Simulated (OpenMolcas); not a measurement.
**SO2 (sulfur dioxide), step by step**

We compute the energy (UHF/STO-3G), then the energy (CASSCF(4,4)/STO-3G), then a single-point energy (CASPT2(4,4)/STO-3G), then a single-point energy (SC-NEVPT2(4,4)/STO-3G), then the energy (MRCI(4,4)/STO-3G) of SO2 (sulfur dioxide). 

Program for the calculation: OpenMolcas 26.06.

4 further runs of the same task are left out: 4 that didn't finish.

**What is known from experiment.**

In its ground state SO$_2$ is a bent molecule with two equivalent, short S–O bonds of multiple-bond character, whose motions are a symmetric stretch $\nu_1$, a bend $\nu_2$ and an antisymmetric stretch $\nu_3$.

For the ground state, FTIR absorption of 1000 µL/L SO$_2$ in SF$_6$ at about atmospheric pressure has its characteristic peak at $1360$ cm$^{-1}$ [2]. The source calls this the symmetrical stretch [2], but the position is that of $\nu_3$; $\nu_1$ lies well below it. The monomer in its stable site in solid argon at 10 K has $\nu_3$ at $1355.0$ cm$^{-1}$ [3], and the small difference may come from the matrix.

Most of the values here are for the excited $\tilde{C}\,^1B_2$ state. Its 0–0 origin, from rotationally resolved UV spectra of earlier work, is $42573.450 \pm 0.004$ cm$^{-1}$ (uncertainties for this state are $2\sigma$) [1]. This origin includes the change in zero-point energy, which puts it roughly 700 cm$^{-1}$ below the difference between the potential minima. The same earlier work gives $\nu_2 = 377.483 \pm 0.004$ cm$^{-1}$, and a Coriolis-deperturbed fit based on earlier data gives $\nu_1 = 960.047 \pm 0.019$ cm$^{-1}$ [1].

IR-UV double resonance fluorescence in a supersonic jet places the $\nu_3$ fundamental at $212.576 \pm 0.006$ cm$^{-1}$ and the deperturbed levels $(0,0,3)$ and $(0,0,5)$ at $890.943 \pm 0.011$ and $1595.795 \pm 0.013$ cm$^{-1}$ [1]. The step from one to three quanta is thus 678 cm$^{-1}$, more than three times the fundamental, so no harmonic ladder describes this mode. Combination levels include $(0,1,1)$ at $582.196 \pm 0.010$ cm$^{-1}$, also deperturbed, and $(1,0,1)$ at $1261.311 \pm 0.007$ cm$^{-1}$ [1].

The effective rotational constants of the $\tilde{C}$ zero-point level, again from earlier work, are $A = 1.15050 \pm 0.00009$, $B = 0.34751 \pm 0.00005$ and $C = 0.26537 \pm 0.00004$ cm$^{-1}$ [1]. With one quantum of $\nu_3$ they become $1.1474 \pm 0.0016$, $0.3444 \pm 0.0005$ and $0.2614 \pm 0.0004$ cm$^{-1}$ [1].

In the absorption band between 190 and 220 nm, trace SO$_2$ in SF$_6$ has a peak at $205.79$ nm, located from the common zero of first-derivative spectra taken with an excimer lamp [4]. It is a single vibronic feature and not a vertical excitation energy.

Double ionisation of an effusive jet by $40.81$ eV photons, followed by electron and ion coincidences, yields O$_2^+$ + S$^+$ with an onset at about $35.3$ eV and peak intensity at about $36.2$ eV [5]. The channel arises from dication states in the region of $^3B_1$, $^1B_1$ and $^1B_2$, and its onset is well above the thermodynamic threshold for ground-state products [5].

Sources

[1] "Observation of b$_2$ symmetry vibrational levels of the SO$_2$ $\tilde{\mbox{C}}$ $^1$B$_2$ state: Vibrational level staggering, Coriolis interactions, and rotation-vibration constants" (2016, arXiv:1604.06817)
[2] "Electrochemical and Infrared Absorption Spectroscopy Detection of SF6 Decomposition Products" (2017, doi:10.3390/s17112627)
[3] "Structure and IR Spectroscopic Properties of HNCO Complexes with SO2 Isolated in Solid Argon" (2021, doi:10.3390/molecules26216441)
[4] "Application of Excimer Lamp in Quantitative Detection of SF6 Decomposition Component SO2" (2021, doi:10.3390/s21248165)
[5] "Abiotic molecular oxygen production -- ionic pathway from sulphur dioxide" (2021, arXiv:2108.12672)

The runs below aren't set against these values.

### 1 The system as given

The species is SO2 (3 atoms), meant as a singlet with charge 0. SMILES: `O=S=O`. The O1–S2 distance was set to 2.868 Å, away from the relaxed value. At this shape a bond of the SMILES string is far longer than usual.

Bond lengths: S2–O3 1.434 Å. A long bond or contact: O1–S2 2.868 Å.

### 2 A single-point energy at UHF/STO-3G (run 1)

Contents of geom.xyz:

```xyz
3

O     -2.220542     0.887892    -1.112196
S      0.280030     0.371410     0.194090
O      0.690220    -1.001060     0.264960
```

Contents of step1.inp:

```
&GATEWAY
BasLib=$CurrDir
Coord=geom.xyz
Basis=STO-3G
Group=NoSym
&SEWARD
&SCF
UHF
Scramble=0.25
PrOrbitals=1 1
```

The basis set STO-3G is read from a file made from the Basis Set Exchange's data (not shown).

The run is started by

```sh
export MOLCAS_MEM=1860
pymolcas step1.inp > step1.log
```

Log:

```text
--- Start Module: gateway ---
[...]
--- Stop Module: gateway /rc=_RC_ALL_IS_WELL_ ---
--- Start Module: seward ---
[...]
      Basis functions           19
--- Stop Module: seward /rc=_RC_ALL_IS_WELL_ ---
--- Start Module: scf ---
[...]
       Convergence after  58 Iterations
[...]
::    Total SCF energy                               -540.7479671867
[...]
      Total spin, S                                     0.9987619585
[...]
      Total electronic charge=   32.000000
      Total            charge=   -0.000000
[...]
      Dipole Moment (debye):
      Origin of the operator (angstrom)=   -0.2427    0.1574   -0.1148
                   X= -1.7311E-01               Y=  6.6182E-01               Z= -2.0713E-02           Total=  6.8440E-01
      Quadrupole Moment (debye*angstrom):
[...]
--- Stop Module: scf /rc=_RC_ALL_IS_WELL_ ---
[...]
```

Run time: 2.4 s. Hardware: 1 thread of Arm Neoverse V2, shared host; peak memory 0.37 GiB.

### 3 The energy at CASSCF(4,4)/STO-3G (run 2)

geom.xyz is that of step 2.

Contents of step2.input:

```
&GATEWAY
 BASLIB=$CurrDir
 COORD=geom.xyz
 BASIS=STO-3G
 GROUP=NoSym

&SEWARD

&RASSCF
 FILEORB=$CurrDir/step1.UnaOrb
 SPIN=1
 NACTEL=4 0 0
 INACTIVE=14
 RAS2=4
 ORBLISTING=Nothing
 ORBAPPEAR=Compact
```

The basis set STO-3G is read from a file made from the Basis Set Exchange's data (not shown).

The run is started by

```sh
export MOLCAS_MEM=1860
pymolcas step2.input > step2.log
```

Log:

```text
--- Start Module: gateway ---
[...]
--- Stop Module: gateway /rc=_RC_ALL_IS_WELL_ ---
--- Start Module: seward ---
[...]
      Basis functions           19
--- Stop Module: seward /rc=_RC_ALL_IS_WELL_ ---
--- Start Module: rasscf ---
[...]
      Number of active orbitals                  4
[...]
      Spin quantum number                      0.0
[...]
      Active orbitals                            4
[...]
      Number of CSFs                            20
[...]
      Number of root(s) required                 1
[...]
      Convergence after 11 iterations
[...]
      printout of CI-coefficients larger than  0.05 for root  1
      energy=    -540.747181
      conf/sym  1111     Coeff  Weight
             1  2200   0.47369 0.22438
             6  2020  -0.47369 0.22438
            10  udud   0.42219 0.17825
            14  0202  -0.39596 0.15679
            15  uudd  -0.24375 0.05942
            20  0022   0.39596 0.15679
      Natural orbitals and occupation numbers for root  1
      sym 1:   1.135190   1.000009   0.999991   0.864810
      ************************************************************************************************************************
      *                                                    Final results                                                     *
[...]
::    RASSCF root number  1 Total energy:   -540.74718070
[...]
      Total electronic charge=   32.000000
      Total            charge=   -0.000000
[...]
      Dipole Moment (debye):
      Origin of the operator (angstrom)=   -0.2427    0.1574   -0.1148
                   X= -1.7369E-01               Y=  6.7676E-01               Z= -1.9374E-02           Total=  6.9897E-01
      Quadrupole Moment (debye*angstrom):
[...]
--- Stop Module: rasscf /rc=_RC_ALL_IS_WELL_ ---
[...]
```

Run time: 1.5 s. Hardware: 1 thread of Arm Neoverse V2, shared host; peak memory 0.37 GiB.

### 4 A single-point energy at CASPT2(4,4)/STO-3G (run 3)

geom.xyz is that of step 3.

Contents of step3.input:

```
&GATEWAY
  BasLib = $CurrDir
  Coord = geom.xyz
  Basis = STO-3G
  Group = NoSym

&SEWARD

&RASSCF
  FileOrb = $CurrDir/step2.RasOrb
  Spin = 1
  Nactel = 4 0 0
  Inactive = 14
  Ras2 = 4
  OrbListing = Nothing
  OrbAppear = Compact

&CASPT2
  Imaginary = 0.1
  Frozen = 7
```

The basis set STO-3G is read from a file made from the Basis Set Exchange's data (not shown).

The run is started by

```sh
export MOLCAS_MEM=1860
pymolcas step3.input > step3.log
```

Log:

```text
--- Start Module: gateway ---

                                              &GATEWAY

                       available to each process: 1.9 GB of memory, 1 thread

 Basis Set     1 Label: O.STO-3G
 Basis set is read from library:.
 basistype.tbl is not found

 Basis Set     2 Label: S.STO-3G
 Basis set is read from library:.
 basistype.tbl is not found

 Basis Set     3 Label: O.STO-3G
 Basis set is read from library:.
 basistype.tbl is not found

++    Symmetry information:
      ---------------------

[... 213 lines left out ...]
      Note: transformation to natural orbitals
[... 12 lines left out ...]
      Natural orbitals and occupation numbers for root  1
[... 20 lines left out ...]
      Final state energy(ies):
[... 45 lines left out ...]
      Natural orbitals for root   1 are written to the RASORB.1 file
[... 71 lines left out ...]
 Compute H0 matrices for state    1
[... 4 lines left out ...]
********************************************************************************
  CASPT2 EQUATION SOLUTION
--------------------------------------------------------------------------------
 Invalid disk address                    -8
 I/O error in DaFile_checkarg
 Unit =                    45

--- Stop Module: caspt2 /rc=-6 ---

.########################.
.# Non-zero return code #.
.########################.

    Timing: Wall=1.33 User=0.94 System=0.34
```

It took 1.6 s on 1 thread of Arm Neoverse V2, shared host; peak memory 0.37 GiB.

The program stopped with an error.

### 5 A single-point energy at SC-NEVPT2(4,4)/STO-3G (run 4)

geom.xyz is that of step 4.

Contents of step4.input:

```
&GATEWAY
BasLib = $CurrDir
Coord = geom.xyz
Basis = STO-3G
Group = NoSym
&SEWARD
&RASSCF
FileOrb = $CurrDir/step2.RasOrb
Spin = 1
Nactel = 4 0 0
Inactive = 14
Ras2 = 4
OrbListing = Nothing
OrbAppear = Compact
&CASPT2
SC-NEVPT2
Frozen = 7
```

The basis set STO-3G is read from a file made from the Basis Set Exchange's data (not shown).

The run is started by

```sh
export MOLCAS_MEM=1860
pymolcas step4.input > step4.log
```

Log:

```text
--- Start Module: gateway ---
[...]
--- Stop Module: gateway /rc=_RC_ALL_IS_WELL_ ---
[...]
      Basis functions           19
[...]
      Number of active orbitals                  4
[...]
      Spin quantum number                      0.0
[...]
      Active orbitals                            4
[...]
      Number of CSFs                            20
[...]
      Number of root(s) required                 1
[...]
      Convergence after  4 iterations
[...]
      printout of CI-coefficients larger than  0.05 for root  1
      energy=    -540.747181
      conf/sym  1111     Coeff  Weight
             1  2200   0.47369 0.22439
             6  2020  -0.47369 0.22438
            10  udud   0.42219 0.17825
            14  0202  -0.39596 0.15679
            15  uudd  -0.24375 0.05942
            20  0022   0.39596 0.15678
      Natural orbitals and occupation numbers for root  1
      sym 1:   1.135192   1.000009   0.999991   0.864808
      ************************************************************************************************************************
      *                                                    Final results                                                     *
[...]
::    RASSCF root number  1 Total energy:   -540.74718070
[...]
      Total electronic charge=   32.000000
      Total            charge=   -0.000000
[...]
      Dipole Moment (debye):
      Origin of the operator (angstrom)=   -0.2427    0.1574   -0.1148
                   X= -1.7369E-01               Y=  6.7675E-01               Z= -1.9369E-02           Total=  6.9895E-01
      Quadrupole Moment (debye*angstrom):
[...]
      E2 (Variational):          -0.0598105477
[...]
      E2 (Variational):          -0.0597981277
      Total energy:            -540.8069788239
[...]
      Reference weight:           0.97071
[...]
::    SC-NEVPT2 Root  1     Total energy:   -540.80697882
[...]
```

Run time: 1.6 s. Hardware: 1 thread of Arm Neoverse V2, shared host; peak memory 0.37 GiB.

### 6 The energy at MRCI(4,4)/STO-3G (run 5)

geom.xyz is that of step 5.

Contents of step5.inp:

```
* O2S MRCI
>>> EXPORT MOLCAS_PRINT=2
&GATEWAY
BasLib = $CurrDir
Coord = geom.xyz
Basis = STO-3G
Group = NoSym
&SEWARD
&RASSCF
FileOrb = $CurrDir/step2.RasOrb
Spin = 1
Nactel = 4 0 0
Inactive = 14
Ras2 = 4
OrbListing = Nothing
OrbAppear = Compact
&MOTRA
LumOrb
Frozen = 7
&GUGA
Electrons = 18
Spin = 1
Inactive = 7
Active = 4
CIAll = 1
&MRCI
SDCI
```

The basis set STO-3G is read from a file made from the Basis Set Exchange's data (not shown).

The run is started by

```sh
export MOLCAS_MEM=1860
pymolcas step5.inp > step5.log
```

Log:

```text
--- Start Module: gateway ---
[...]
      Basis functions           19
[...]
      Number of active orbitals                  4
[...]
      Spin quantum number                      0.0
[...]
      Active orbitals                            4
[...]
      Number of CSFs                            20
[...]
      Number of root(s) required                 1
[...]
      Convergence after  4 iterations
[...]
      printout of CI-coefficients larger than  0.05 for root  1
      energy=    -540.747181
      conf/sym  1111     Coeff  Weight
             1  2200   0.47369 0.22439
             6  2020  -0.47369 0.22438
            10  udud   0.42219 0.17825
            14  0202  -0.39596 0.15679
            15  uudd  -0.24375 0.05942
            20  0022   0.39596 0.15678
      Natural orbitals and occupation numbers for root  1
      sym 1:   1.135192   1.000009   0.999991   0.864808
      ************************************************************************************************************************
      *                                                    Final results                                                     *
[...]
::    RASSCF root number  1 Total energy:   -540.74718070
[...]
      Dipole Moment (debye):
      Origin of the operator (angstrom)=   -0.2427    0.1574   -0.1148
                   X= -1.7369E-01               Y=  6.7675E-01               Z= -1.9369E-02           Total=  6.9895E-01
      Quadrupole Moment (debye*angstrom):
[...]
--- Start Module: guga ---
[...]
       (But an ACPF correction will be computed)
       USE THE DEFAULT ACPF G-VALUE GFAC=  0.11111111111111110
[...]
                      CI ENERGY:  -540.82783202
[...]
                ACPF CORRECTION:    -0.00600510
[...]
     ACPF CORRECTION:     -0.00600510
[...]
  CI State   1     Total energy:   -540.82783202     QDav:     -0.00681921     QACPF:     -0.00600510
[...]
```

Wall time 3 s (1 thread of Arm Neoverse V2, shared host); peak memory 0.37 GiB.

### 7 Summary of results

| quantity | value |
| --- | --- |
| run 1, UHF/STO-3G: total energy | -540.74797 Eh |
| run 1, UHF/STO-3G: dipole moment | 0.68 D |
| run 1, UHF/STO-3G: HOMO energy | -7.42 eV |
| run 1, UHF/STO-3G: LUMO energy | 6.70 eV |
| run 1, UHF/STO-3G: HOMO–LUMO gap | 14.12 eV |
| run 1, UHF/STO-3G: ⟨S²⟩ | 1.996 |
| run 2, CASSCF(4,4)/STO-3G: total energy | -540.74718 Eh |
| run 2, CASSCF(4,4)/STO-3G: dipole moment (CASSCF density) | 0.70 D |
| run 4, SC-NEVPT2(4,4)/STO-3G: total energy | -540.80698 Eh |
| run 4, SC-NEVPT2(4,4)/STO-3G: dipole moment (CASSCF density) | 0.70 D |
| run 5, MRCI(4,4)/STO-3G: total energy | -540.82783 Eh |
| run 5, MRCI(4,4)/STO-3G: dipole moment (CASSCF density) | 0.70 D |
| run 3, CASPT2(4,4)/STO-3G | no result (crashed) |

**Reading.** ⟨S²⟩ (run 1, UHF/STO-3G) is 2.00 where a pure singlet has 0.00: the reference is spin-contaminated. Mulliken charges (run 2, CASSCF(4,4)/STO-3G) run from -0.27 on O3 to +0.27 on S2. 1 of the 5 runs did not end normally.
